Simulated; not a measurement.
KTaO$_{3}$ (cubic perovskite): measured values beside static-lattice DFT from the program (plane waves, PAW), each functional on its own relaxed cell.

Basis and source of the measured values:
- B₀: temperature not stated; as given in S. Tinte, M. G. Stachiotti, C. O. Rodriguez et al., Physical review. B, Condensed matter (1998), arXiv:cond-mat/9809379
- gap: indirect; temperature not stated; as given in Burak Himmetoglu, Anderson Janotti, Journal of Physics Condensed Matter (2016), arXiv:1601.06205
- ε∞: room temperature; 300 K; as given in Yoshimasa Fujii, Tunetaro Sakudo, Journal of the Physical Society of Japan (1976), doi:10.1143/jpsj.41.888
- C11, C12, C44: temperature not stated; as given in arXiv:2111.11352

| quantity | measured | PBE | r²SCAN |
|---|---|---|---|
| B₀ (GPa) | 220 | 189 | 210 |
| gap (eV) | 3.64 | 2.17 | 2.64 |
| ε∞ | 4.59 | – | 4.89 |
| C11 (GPa) | 431 | – | 463 |
| C12 (GPa) | 103 | – | 83.4 |
| C44 (GPa) | 109 | – | 108 |
| gap with spin–orbit coupling (eV) | 3.64 | 2.03 | 2.49 |

Where the basis is not the static lattice, differences also hold thermal and zero-point effects, which the calculations leave out.

All cells were relaxed under the symmetry of their starts (and spin orders); stability against distortions was not tested throughout. Rows with no word on spin ran without spin polarisation. Spin–orbit coupling is left out wherever it is not named.

Potentials: the earlier of the program's two PAW sets. The files were generated under PBE; for other functionals the program regenerates the frozen cores, and for LDA and PBEsol the local potential too.

The program is a plane-wave DFT code.
